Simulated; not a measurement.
bcc Ta was calculated with PBEsol-D3(BJ) (plane waves, PAW).

Numerical settings: plane-wave cutoff 520 eV, 24×24×24 k mesh, Fermi–Dirac smearing 0.05 eV, scalar-relativistic PAW data made under PBE.

Pressure at four volumes; x = ln(V/17.096 Å³). One pressure is withheld.

| V (Å³/atom) | x | P (GPa) |
|---|---|---|
| 16.070 | -0.0619 | ? |
| 16.412 | -0.0408 | 9.77 |
| 17.096 | 0.0000 | -0.02 |
| 18.121 | 0.0582 | -11.53 |

Task: Pass a parabola P(x) through the three rows shown, estimate the bulk modulus and its pressure derivative near zero pressure, and predict the withheld pressure.

Result: Slopes between the rows: (-0.02 − (9.77))/(0.0000 − (-0.0408)) = -239.95 and (-11.53 − (-0.02))/(0.0582 − (0.0000)) = -197.77 GPa. Their difference over the span 0.0990 is c = 42.18/0.0990 = 426.1 GPa, so P(x) = 9.77 + (-239.95)(x − (-0.0408)) + 426.1 (x − (-0.0408))(x − (0.0000)). At the middle row B = −dP/dx = −[-239.95 + 426.1 × 0.0408] = 222.6 GPa, and B′ = dB/dP = 2c/B = 3.8. At x = -0.0619 the parabola gives 15.39 GPa; the run gives 15.41 GPa. The Birch–Murnaghan fit to the energies at all volumes has B0 = 221 GPa and B′ = 3.9.

Measured, for comparison: bulk modulus 198 GPa (corrected for temperature and zero-point phonon effects, our sources range from 194 to 203; as tabulated in Levämäki et al. (2014), arXiv:1402.3671). Computed (rounded) less measured: bulk modulus +12 % (+9 % to +14 % over the range).

Spin–orbit coupling is not included.
